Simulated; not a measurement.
System: rock-salt BaSe. Method: r²SCAN0 (plane waves, PAW).

Settings: plane-wave cutoff 520 eV, 8×8×8 k mesh, Fermi–Dirac smearing 0.01 eV, scalar-relativistic PAW data made under PBE.

Response to compression and expansion:

```csv
V (Å³/atom),P (GPa),direct gap at Γ (eV),smallest gap on the k mesh (eV)
34.682,2.31,5.237,3.637
35.276,1.49,5.148,3.667
36.507,0.02,4.973,3.723
37.420,-0.91,4.851,3.759
38.333,-1.73,4.735,3.790
```

The fundamental gap (3.72 eV at the equilibrium volume, on the SCF mesh) lies elsewhere than Γ–Γ.

Measured, for comparison: band gap 3.42 eV (2 K, zero-point motion not removed, indirect Γ–X, single crystal, as cited; as tabulated in Sobolev et al. (2017), doi:10.1007/s10812-017-0427-1).

Spin–orbit coupling is not included.

The program is a quantum-chemistry and plane-wave code.
